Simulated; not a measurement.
# O₂ (singlet): one geometry, many settings at distance O1–O2 = 1.462 Å

What do other methods and options give for O₂ (singlet) at this geometry, and how long do they take?

Method: the settings change from run to run; program: unnamed code, Gaussian basis.

43 further runs of the same task are left out: 10 for a known fault of the program, 26 that didn't finish, 7 set aside as unsound or not needed.

### Step 1. What is computed

The geometry derives from a PBE0/def2-TZVP stationary point (not a proven minimum). One bond is set to the value named and the two fragments are kept rigid.

2 atoms, charge 0, spin multiplicity 1.

Atoms are counted from 1 here; the program's logs count them from 0.

Bond lengths: O1–O2 1.462 Å.

Geometry (Å):

```tsv
atom	x (Å)	y (Å)	z (Å)
O1	0.0000	0.0000	0.0000
O2	0.0000	0.0000	1.4620
```

### Step 2. CCSD/6-31G

in.yaml reads:

```yaml
crystal:
  periodic: [false, false, false]
  atoms:
    - {symbol: O, position_ang: [0.000000, 0.000000, 0.000000]}
    - {symbol: O, position_ang: [0.000000, 0.000000, 1.462000]}
basis:
  gaussian: {orbitals: 6-31G}
magnetization: {spin_polarized: false}
hamiltonian: {xc: {name: B3LYP}}
correlation: {method: ccsd, electrons: outside_noble_gas}
output: {forces: true}
```

The run is started by

```
$ dft run in.yaml --threads 1 --pin off --events-out ev --progress --plain --max-ram 2393MiB
```

Log:

```text
Functional definition: B3LYP
  name "B3LYP"
  cite "Stephens, Devlin, Chabalowski & Frisch, J. Phys. Chem. 98, 11623 (1994) doi:10.1021/j100096a001"
  cite "Becke, Phys. Rev. A 38, 3098 (1988) doi:10.1103/PhysRevA.38.3098"
  cite "Lee, Yang & Parr, Phys. Rev. B 37, 785 (1988) doi:10.1103/PhysRevB.37.785"
  cite "Vosko, Wilk & Nusair, Can. J. Phys. 58, 1200 (1980) doi:10.1139/p80-159"
  parameter a0 = 0.2
  parameter ax = 0.72
  parameter ac = 0.81
  exchange = (1 - a0 - ax)*slater_x + ax*b88_x + a0*exact_x
  correlation = (1 - ac)*vwn_rpa_c + ac*lyp_c
153 factors; integrals over basis functions are off by at most 9.9e-5 eV
mean field evaluation 1: about -4086.3975 eV, gradient 7.9e0 eV
mean field evaluation 2: about -4086.3877 eV, gradient 8.0e0 eV
mean field evaluation 4: about -4086.5472 eV, gradient 7.7e-1 eV
mean field evaluation 8: about -4086.5476 eV, gradient 1.5e-2 eV
mean field evaluation 16: about -4086.5476 eV, gradient 2.4e-7 eV
mean field -4086.54759554 eV, -150.1778541747 hartree, gradient 2.4e-7 eV, S^2 0.000000; 0 other end points of the search recorded, 0 dependent functions left out; unrestricted orbitals would lower it
unrestricted determinant -4068.54833819 eV, -149.5163936673 hartree, S^2 1.2459
2 core orbitals not correlated: weight in the atoms' cores, before any rotation towards them, 1.000 or more for the frozen orbitals, at most 0.000 for the correlated occupied ones
reference -4064.84497184 eV, -149.3802974642 hartree; 6, 6 occupied and 10, 10 virtual orbitals, 153 factors
second order -10.66706858 eV of doubles, -0.30076059 eV of singles
cycle   1  -8.30114099 eV  change    7.8e-1 eV  update   9.4e-2
cycle   2  -8.72339751 eV  change   -4.2e-1 eV  update   4.2e-2
cycle   3  -8.95631629 eV  change   -2.3e-1 eV  update   2.8e-2
cycle   4  -9.07902823 eV  change   -1.2e-1 eV  update   1.3e-2
cycle   5  -9.07582670 eV  change    3.2e-3 eV  update   3.7e-3
cycle   6  -9.08070728 eV  change   -4.9e-3 eV  update   2.5e-3
cycle   7  -9.08451436 eV  change   -3.8e-3 eV  update   2.0e-3
cycle   8  -9.08172764 eV  change    2.8e-3 eV  update   1.6e-3
cycle   9  -9.08599840 eV  change   -4.3e-3 eV  update   9.1e-4
cycle  10  -9.08473974 eV  change    1.3e-3 eV  update   3.9e-4
cycle  11  -9.08440392 eV  change    3.4e-4 eV  update   1.5e-4
cycle  12  -9.08456997 eV  change   -1.7e-4 eV  update   4.2e-5
cycle  13  -9.08448336 eV  change    8.7e-5 eV  update   1.4e-5
cycle  14  -9.08451150 eV  change   -2.8e-5 eV  update   5.0e-6
cycle  15  -9.08451181 eV  change   -3.1e-7 eV  update   1.9e-6
cycle  16  -9.08451178 eV  change    2.9e-8 eV  update   8.0e-7
WARN: the results are in doubt because among natural orbitals full CI differs from the method by -0.252 eV
the calculation of the forces begins
mean field evaluation 32: about -4064.8450 eV, gradient 1.4e1 eV
Total energy: -4073.92948362 eV, -149.7141471145 hartree
Atom 0 at     0.000000     0.000000     0.000000 Å, force     0.000000     0.000000     4.060963 eV/Å
Atom 1 at     0.000000     0.000000     1.462000 Å, force    -0.000000    -0.000000    -4.060963 eV/Å
Dipole moment:    -0.000000    -0.000000    -0.000000 e Å
In doubt: among natural orbitals full CI differs from the method by -0.252 eV
```

It took 0.54 s on 1 thread of Arm Neoverse V2, shared host.

From the report: correlation -9.0845 eV; T1 0.006; largest double amplitude 0.31. The orbitals are Kohn-Sham ones, so correlation energy and T1 don't compare with those on Hartree-Fock orbitals. The program marks this result as in doubt; its last lines say why.

### Step 3. CCSD(T)/def2-TZVP

in.yaml reads:

```yaml
crystal:
  periodic: [false, false, false]
  atoms:
    - {symbol: O, position_ang: [0.000000, 0.000000, 0.000000]}
    - {symbol: O, position_ang: [0.000000, 0.000000, 1.462000]}
basis:
  gaussian: {orbitals: def2-TZVP}
magnetization: {spin_polarized: false}
hamiltonian: {xc: {name: B3LYP}}
correlation: {method: ccsd_t, electrons: all}
```

Same command.

Log:

```text
Functional definition: B3LYP
  name "B3LYP"
  cite "Stephens, Devlin, Chabalowski & Frisch, J. Phys. Chem. 98, 11623 (1994) doi:10.1021/j100096a001"
  cite "Becke, Phys. Rev. A 38, 3098 (1988) doi:10.1103/PhysRevA.38.3098"
  cite "Lee, Yang & Parr, Phys. Rev. B 37, 785 (1988) doi:10.1103/PhysRevB.37.785"
  cite "Vosko, Wilk & Nusair, Can. J. Phys. 58, 1200 (1980) doi:10.1139/p80-159"
  parameter a0 = 0.2
  parameter ax = 0.72
  parameter ac = 0.81
  exchange = (1 - a0 - ax)*slater_x + ax*b88_x + a0*exact_x
  correlation = (1 - ac)*vwn_rpa_c + ac*lyp_c
411 factors; integrals over basis functions are off by at most 1.3e-3 eV
mean field evaluation 1: about -4088.8918 eV, gradient 1.4e1 eV
mean field evaluation 2: about -4088.8906 eV, gradient 1.4e1 eV
mean field evaluation 4: about -4089.1372 eV, gradient 1.3e0 eV
mean field evaluation 8: about -4089.1397 eV, gradient 1.1e-2 eV
mean field evaluation 16: about -4089.1397 eV, gradient 6.3e-6 eV
mean field -4089.13970474 eV, -150.2731124307 hartree, gradient 6.3e-6 eV, S^2 0.000000; 0 other end points of the search recorded, 0 dependent functions left out; unrestricted orbitals would lower it
unrestricted determinant -4071.26399668 eV, -149.6161922763 hartree, S^2 1.1742
reference -4067.37977395 eV, -149.4734497237 hartree; 8, 8 occupied and 54, 54 virtual orbitals, 411 factors
second order -17.21276677 eV of doubles, -0.51023035 eV of singles
cycle   1  -14.57329968 eV  change     1.3e0 eV  update   1.2e-1
cycle   2  -15.55679021 eV  change   -9.8e-1 eV  update   5.1e-2
cycle   3  -15.40197506 eV  change    1.5e-1 eV  update   2.5e-2
cycle   4  -15.61855027 eV  change   -2.2e-1 eV  update   1.7e-2
cycle   5  -15.62318046 eV  change   -4.6e-3 eV  update   4.5e-3
cycle   6  -15.62654995 eV  change   -3.4e-3 eV  update   2.2e-3
cycle   7  -15.63119229 eV  change   -4.6e-3 eV  update   1.5e-3
cycle   8  -15.62695696 eV  change    4.2e-3 eV  update   1.0e-3
cycle   9  -15.62879808 eV  change   -1.8e-3 eV  update   4.1e-4
cycle  10  -15.62875429 eV  change    4.4e-5 eV  update   1.4e-4
cycle  11  -15.62855813 eV  change    2.0e-4 eV  update   4.7e-5
cycle  12  -15.62857932 eV  change   -2.1e-5 eV  update   1.5e-5
cycle  13  -15.62859779 eV  change   -1.8e-5 eV  update   4.6e-6
cycle  14  -15.62859569 eV  change    2.1e-6 eV  update   1.9e-6
perturbative correction -1.05086351 eV, -0.0386185216 hartree
WARN: the results are in doubt because among natural orbitals full CI differs from the method by -0.183 eV
Total energy: -4084.05923315 eV, -150.0864085434 hartree
In doubt: among natural orbitals full CI differs from the method by -0.183 eV
```

Wall time 1.7 s (1 thread of Arm Neoverse V2, shared host).

From the report: correlation -16.6795 eV; T1 0.007; largest double amplitude 0.26. The orbitals are Kohn-Sham ones, so correlation energy and T1 don't compare with those on Hartree-Fock orbitals. The program marks this result as in doubt; its last lines say why.

### Step 4. CCSD on RHF/6-31G

in.yaml reads:

```yaml
crystal:
  periodic: [false, false, false]
  atoms:
    - {symbol: O, position_ang: [0.000000, 0.000000, 0.000000]}
    - {symbol: O, position_ang: [0.000000, 0.000000, 1.462000]}
basis:
  gaussian: {orbitals: 6-31G}
magnetization: {spin_polarized: false}
correlation: {method: ccsd, electrons: outside_noble_gas}
scf: {lower_state_search: full}
```

Launched as before.

Log:

```text
Functional definition: HF
  name "HF"
  cite "Fock, Z. Phys. 61, 126 (1930) doi:10.1007/BF01340294"
  parent pbe
  exchange = exact_x
  correlation = 0
153 factors; integrals over basis functions are off by at most 9.9e-5 eV
mean field evaluation 1: about -4064.7674 eV, gradient 1.2e1 eV
mean field evaluation 2: about -4064.7754 eV, gradient 1.2e1 eV
mean field evaluation 4: about -4065.1924 eV, gradient 1.1e0 eV
mean field evaluation 8: about -4065.1920 eV, gradient 1.3e-3 eV
mean field evaluation 16: about -4065.1899 eV, gradient 8.7e-2 eV
mean field evaluation 32: about -4065.1920 eV, gradient 6.1e-7 eV
mean field -4065.19202045 eV, -149.3930512655 hartree, gradient 6.1e-7 eV, S^2 0.000000; 2 other end points of the search recorded, 0 dependent functions left out; unrestricted orbitals would lower it
mean field evaluation 64: about -4063.5371 eV, gradient 8.1e0 eV
mean field evaluation 96: about -4067.9094 eV, gradient 3.0e0 eV
mean field evaluation 128: about -4068.1876 eV, gradient 1.2e0 eV
mean field evaluation 160: about -4068.2353 eV, gradient 1.4e-1 eV
mean field evaluation 192: about -4059.3965 eV, gradient 7.0e-2 eV
mean field evaluation 224: about -4059.9480 eV, gradient 3.0e-4 eV
mean field evaluation 256: about -4065.1920 eV, gradient 7.1e-6 eV
unrestricted determinant -4068.54833819 eV, -149.5163936673 hartree, S^2 1.2459
2 core orbitals not correlated: weight in the atoms' cores, before any rotation towards them, 1.000 or more for the frozen orbitals, at most 0.000 for the correlated occupied ones
reference -4065.19202045 eV, -149.3930512655 hartree; 6, 6 occupied and 10, 10 virtual orbitals, 153 factors
second order -9.85535427 eV of doubles, -0.00000000 eV of singles
cycle   1  -8.01734566 eV  change    3.8e-1 eV  update   9.7e-2
cycle   2  -8.47701533 eV  change   -4.6e-1 eV  update   4.4e-2
cycle   3  -8.68911350 eV  change   -2.1e-1 eV  update   2.8e-2
cycle   4  -8.80455814 eV  change   -1.2e-1 eV  update   1.3e-2
cycle   5  -8.80901582 eV  change   -4.5e-3 eV  update   3.9e-3
cycle   6  -8.81259254 eV  change   -3.6e-3 eV  update   2.5e-3
cycle   7  -8.81612396 eV  change   -3.5e-3 eV  update   2.1e-3
cycle   8  -8.81335212 eV  change    2.8e-3 eV  update   1.6e-3
cycle   9  -8.81731047 eV  change   -4.0e-3 eV  update   8.2e-4
cycle  10  -8.81643617 eV  change    8.7e-4 eV  update   3.4e-4
cycle  11  -8.81628048 eV  change    1.6e-4 eV  update   1.2e-4
cycle  12  -8.81624396 eV  change    3.7e-5 eV  update   3.4e-5
cycle  13  -8.81630082 eV  change   -5.7e-5 eV  update   1.1e-5
cycle  14  -8.81629740 eV  change    3.4e-6 eV  update   3.9e-6
cycle  15  -8.81629394 eV  change    3.5e-6 eV  update   1.3e-6
WARN: the results are in doubt because among natural orbitals full CI differs from the method by -0.218 eV
Total energy: -4074.00831439 eV, -149.7170440919 hartree
In doubt: among natural orbitals full CI differs from the method by -0.218 eV
```

It took 0.39 s on 1 thread of Arm Neoverse V2, shared host.

From the report: correlation -8.8163 eV; T1 0.020; largest double amplitude 0.31. Mind the lines of doubt at the end of the log.

### Step 5. CCSD(T) on RHF/def2-mTZVP

in.yaml reads:

```yaml
crystal:
  periodic: [false, false, false]
  atoms:
    - {symbol: O, position_ang: [0.000000, 0.000000, 0.000000]}
    - {symbol: O, position_ang: [0.000000, 0.000000, 1.462000]}
basis:
  gaussian: {orbitals: def2-mTZVP}
magnetization: {spin_polarized: false}
correlation: {method: ccsd_t, electrons: outside_noble_gas, diis_vectors: 12}
```

The command is unchanged.

Log:

```text
Functional definition: HF
  name "HF"
  cite "Fock, Z. Phys. 61, 126 (1930) doi:10.1007/BF01340294"
  parent pbe
  exchange = exact_x
  correlation = 0
424 factors; integrals over basis functions are off by at most 9.2e-4 eV
mean field evaluation 1: about -4067.2600 eV, gradient 1.6e1 eV
mean field evaluation 2: about -4067.2617 eV, gradient 1.6e1 eV
mean field evaluation 4: about -4067.8476 eV, gradient 1.4e0 eV
mean field evaluation 8: about -4067.8546 eV, gradient 4.1e-4 eV
mean field evaluation 16: about -4066.2048 eV, gradient 2.1e1 eV
mean field evaluation 32: about -4067.8546 eV, gradient 3.7e-3 eV
mean field -4067.85457887 eV, -149.4908984824 hartree, gradient 2.4e-6 eV, S^2 0.000000; 2 other end points of the search recorded, 0 dependent functions left out; unrestricted orbitals would lower it
mean field evaluation 64: about -4067.8546 eV, gradient 1.3e-2 eV
mean field evaluation 96: about -4071.0991 eV, gradient 1.0e0 eV
mean field evaluation 128: about -4071.0590 eV, gradient 1.5e0 eV
mean field evaluation 160: about -4071.0673 eV, gradient 2.8e0 eV
mean field evaluation 192: about -4067.8546 eV, gradient 7.8e-4 eV
unrestricted determinant -4071.13718090 eV, -149.6115318822 hartree, S^2 1.1746
2 core orbitals not correlated: weight in the atoms' cores, before any rotation towards them, 1.000 or more for the frozen orbitals, at most 0.000 for the correlated occupied ones
reference -4067.85457887 eV, -149.4908984824 hartree; 6, 6 occupied and 40, 40 virtual orbitals, 424 factors
second order -13.27937911 eV of doubles, -0.00000000 eV of singles
cycle   1  -11.46625440 eV  change    5.8e-1 eV  update   1.2e-1
cycle   2  -12.11909447 eV  change   -6.5e-1 eV  update   4.9e-2
cycle   3  -12.34310189 eV  change   -2.2e-1 eV  update   2.8e-2
cycle   4  -12.40996551 eV  change   -6.7e-2 eV  update   1.1e-2
cycle   5  -12.41906959 eV  change   -9.1e-3 eV  update   4.0e-3
cycle   6  -12.42454341 eV  change   -5.5e-3 eV  update   2.4e-3
cycle   7  -12.42902863 eV  change   -4.5e-3 eV  update   1.8e-3
cycle   8  -12.42408671 eV  change    4.9e-3 eV  update   1.1e-3
cycle   9  -12.42604085 eV  change   -2.0e-3 eV  update   3.7e-4
cycle  10  -12.42609408 eV  change   -5.3e-5 eV  update   1.3e-4
cycle  11  -12.42589838 eV  change    2.0e-4 eV  update   4.7e-5
cycle  12  -12.42598523 eV  change   -8.7e-5 eV  update   1.6e-5
cycle  13  -12.42598274 eV  change    2.5e-6 eV  update   4.4e-6
cycle  14  -12.42597864 eV  change    4.1e-6 eV  update   1.3e-6
perturbative correction -0.81919537 eV, -0.0301048745 hartree
WARN: the results are in doubt because among natural orbitals full CI differs from the method by -0.128 eV
Total energy: -4081.09975288 eV, -149.9776496495 hartree
In doubt: among natural orbitals full CI differs from the method by -0.128 eV
```

It took 1.5 s on 1 thread of Arm Neoverse V2, shared host.

From the report: correlation -13.2452 eV; T1 0.023; largest double amplitude 0.27. Mind the lines of doubt at the end of the log.

### Step 6. MP2 on UHF/6-31G

in.yaml reads:

```yaml
crystal:
  periodic: [false, false, false]
  atoms:
    - {symbol: O, position_ang: [0.000000, 0.000000, 0.000000]}
    - {symbol: O, position_ang: [0.000000, 0.000000, 1.462000]}
basis:
  gaussian: {orbitals: 6-31G}
magnetization: {spin_polarized: true, initial_magnetization: 0}
correlation: {method: mp2, electrons: outside_noble_gas}
```

The command is unchanged.

Log:

```text
Functional definition: HF
  name "HF"
  cite "Fock, Z. Phys. 61, 126 (1930) doi:10.1007/BF01340294"
  parent pbe
  exchange = exact_x
  correlation = 0
153 factors; integrals over basis functions are off by at most 9.9e-5 eV
mean field evaluation 1: about -4064.7674 eV, gradient 8.5e0 eV
mean field evaluation 2: about -4064.7754 eV, gradient 8.5e0 eV
mean field evaluation 4: about -4065.1924 eV, gradient 7.9e-1 eV
mean field evaluation 8: about -4065.1920 eV, gradient 8.8e-4 eV
mean field evaluation 16: about -4065.4612 eV, gradient 1.7e0 eV
mean field evaluation 32: about -4068.5483 eV, gradient 1.6e-6 eV
mean field evaluation 64: about -4068.5474 eV, gradient 2.9e-1 eV
mean field evaluation 96: about -4066.6055 eV, gradient 3.8e-6 eV
mean field evaluation 128: about -4068.0316 eV, gradient 1.6e0 eV
mean field evaluation 160: about -4065.1920 eV, gradient 1.4e-4 eV
mean field -4068.54833819 eV, -149.5163936673 hartree, gradient 5.5e-6 eV, S^2 1.245886; 15 other end points of the search recorded, 0 dependent functions left out
2 core orbitals not correlated: weight in the atoms' cores, before any rotation towards them, 1.000 or more for the frozen orbitals, at most 0.000 for the correlated occupied ones
reference -4068.54833819 eV, -149.5163936673 hartree; 6, 6 occupied and 10, 10 virtual orbitals, 153 factors
second order -4.48966981 eV of doubles, -0.00000000 eV of singles
Total energy: -4073.03800800 eV, -149.6813859897 hartree
```

Run time: 0.21 s. Hardware: 1 thread of Arm Neoverse V2, shared host.

From the report: ⟨S²⟩ of the determinant 1.246 (pure singlet: 0.00). The determinant is far from a pure spin state, so its energy mixes those of several spin states (harmless only where they are near-degenerate, as at dissociation).

### Step 7. CCSDT(Q) on RHF/cc-pVDZ

in.yaml reads:

```yaml
crystal:
  periodic: [false, false, false]
  atoms:
    - {symbol: O, position_ang: [0.000000, 0.000000, 0.000000]}
    - {symbol: O, position_ang: [0.000000, 0.000000, 1.462000]}
basis:
  gaussian: {orbitals: cc-pVDZ}
magnetization: {spin_polarized: false}
correlation: {method: ccsdt_q, electrons: all}
scf: {lower_state_search: full}
output: {forces: true}
```

Same command.

Log:

```text
Functional definition: HF
  name "HF"
  cite "Fock, Z. Phys. 61, 126 (1930) doi:10.1007/BF01340294"
  parent pbe
  exchange = exact_x
  correlation = 0
429 factors; integrals over basis functions are off by at most 2.5e-7 eV
mean field evaluation 1: about -4066.0246 eV, gradient 1.6e1 eV
mean field evaluation 2: about -4066.0269 eV, gradient 1.6e1 eV
mean field evaluation 4: about -4066.5311 eV, gradient 1.1e0 eV
mean field evaluation 8: about -4066.5353 eV, gradient 1.5e-4 eV
mean field evaluation 16: about -4065.3330 eV, gradient 1.9e1 eV
mean field evaluation 32: about -4066.5353 eV, gradient 1.1e-1 eV
mean field -4066.53534449 eV, -149.4424175134 hartree, gradient 2.4e-6 eV, S^2 0.000000; 2 other end points of the search recorded, 0 dependent functions left out; unrestricted orbitals would lower it
mean field evaluation 64: about -4066.5342 eV, gradient 2.6e-1 eV
mean field evaluation 96: about -4069.5806 eV, gradient 6.7e0 eV
mean field evaluation 128: about -4069.7710 eV, gradient 1.7e0 eV
mean field evaluation 160: about -4069.4999 eV, gradient 1.5e-3 eV
mean field evaluation 192: about -4060.7915 eV, gradient 3.3e0 eV
mean field evaluation 224: about -4069.8399 eV, gradient 4.1e-1 eV
unrestricted determinant -4069.84679183 eV, -149.5641109585 hartree, S^2 1.1773
reference -4066.53534449 eV, -149.4424175134 hartree; 8, 8 occupied and 20, 20 virtual orbitals, 429 factors
second order -12.71414637 eV of doubles, -0.00000000 eV of singles
cycle   1  -11.07521951 eV  change    2.3e-1 eV  update   1.2e-1
cycle   2  -12.23103150 eV  change    -1.2e0 eV  update   6.9e-2
cycle   3  -12.12959896 eV  change    1.0e-1 eV  update   3.5e-2
cycle   4  -12.52658552 eV  change   -4.0e-1 eV  update   2.6e-2
cycle   5  -12.55730096 eV  change   -3.1e-2 eV  update   1.1e-2
cycle   6  -12.55727343 eV  change    2.8e-5 eV  update   6.5e-3
cycle   7  -12.58020438 eV  change   -2.3e-2 eV  update   5.4e-3
cycle   8  -12.55890018 eV  change    2.1e-2 eV  update   5.1e-3
cycle   9  -12.57432036 eV  change   -1.5e-2 eV  update   5.0e-3
cycle  10  -12.62549338 eV  change   -5.1e-2 eV  update   4.3e-3
cycle  11  -12.62246983 eV  change    3.0e-3 eV  update   3.2e-3
cycle  12  -12.62625120 eV  change   -3.8e-3 eV  update   2.1e-3
cycle  13  -12.64076613 eV  change   -1.5e-2 eV  update   1.3e-3
cycle  14  -12.63808748 eV  change    2.7e-3 eV  update   6.4e-4
cycle  15  -12.63976865 eV  change   -1.7e-3 eV  update   2.5e-4
cycle  16  -12.64005364 eV  change   -2.8e-4 eV  update   1.5e-4
cycle  17  -12.63959130 eV  change    4.6e-4 eV  update   5.6e-5
cycle  18  -12.63982245 eV  change   -2.3e-4 eV  update   2.9e-5
cycle  19  -12.63968571 eV  change    1.4e-4 eV  update   1.6e-5
cycle  20  -12.63968209 eV  change    3.6e-6 eV  update   5.5e-6
cycle  21  -12.63966962 eV  change    1.2e-5 eV  update   2.0e-6
cycle  22  -12.63967345 eV  change   -3.8e-6 eV  update   1.1e-6
cycle  23  -12.63967435 eV  change   -9.0e-7 eV  update   5.5e-7
cycle  24  -12.63967440 eV  change   -5.4e-8 eV  update   2.6e-7
perturbative correction -0.28864943 eV, -0.0106076710 hartree
WARN: these amplitudes may be one of several solutions (largest doubles amplitude 0.43, level shift 4.13 eV)
the calculation of the forces begins
Total energy: -4079.46366833 eV, -149.9175246513 hartree
Atom 0 at     0.000000     0.000000     0.000000 Å, force     0.000000    -0.000000     6.025802 eV/Å
Atom 1 at     0.000000     0.000000     1.462000 Å, force    -0.000000     0.000000    -6.025802 eV/Å
Dipole moment:     0.000000     0.000000    -0.000000 e Å
```

It took 47 s on 1 thread of Arm Neoverse V2, shared host; peak memory 0.36 GiB.

From the report: correlation -12.9283 eV; T1 0.016; largest double amplitude 0.43. The report flags that the cluster equations may have other roots.

### Step 8. All runs side by side

Where basis and cores are those of an earlier FCI/6-31G run (-4074.7624 eV), and the state is the same kind, the miss against it is given. † marks a result that the program doubts.

```tsv
level	correlated	functions	energy (eV)	from FCI (meV)	time
CCSD/6-31G (on B3LYP orbitals) †	outside noble gas	18	-4073.9295	832.9	0.54 s
CCSD(T)/def2-TZVP (on B3LYP orbitals) †	all	62	-4084.0592		1.7 s
CCSD on RHF/6-31G †	outside noble gas	18	-4074.0083	754.1	0.39 s
CCSD(T) on RHF/def2-mTZVP †	outside noble gas	48	-4081.0998		1.5 s
MP2 on UHF/6-31G	outside noble gas	18	-4073.0380	1724.4	0.21 s
CCSDT(Q) on RHF/cc-pVDZ †	all	28	-4079.4637		47 s
```

### Step 9. Outcome

```
quantity                            value
    runs                                6
quickest         MP2 on UHF/6-31G, 0.21 s
 slowest  CCSDT(Q) on RHF/cc-pVDZ †, 47 s
```

**Reading.** Total energies in different bases, with other cores or another treatment of relativity can't be set against each other. CCSDT(Q) on RHF/cc-pVDZ † took 222 times as long as MP2 on UHF/6-31G; the jobs differ in more than the method. Among the correlated runs with a miss given, it spans +754 to +1724 meV. Cores frozen from Kohn-Sham orbitals shift the total energy.

Huber and Herzberg's tables give the ground state of this molecule as 3Σg-; the runs here treat another spin state.
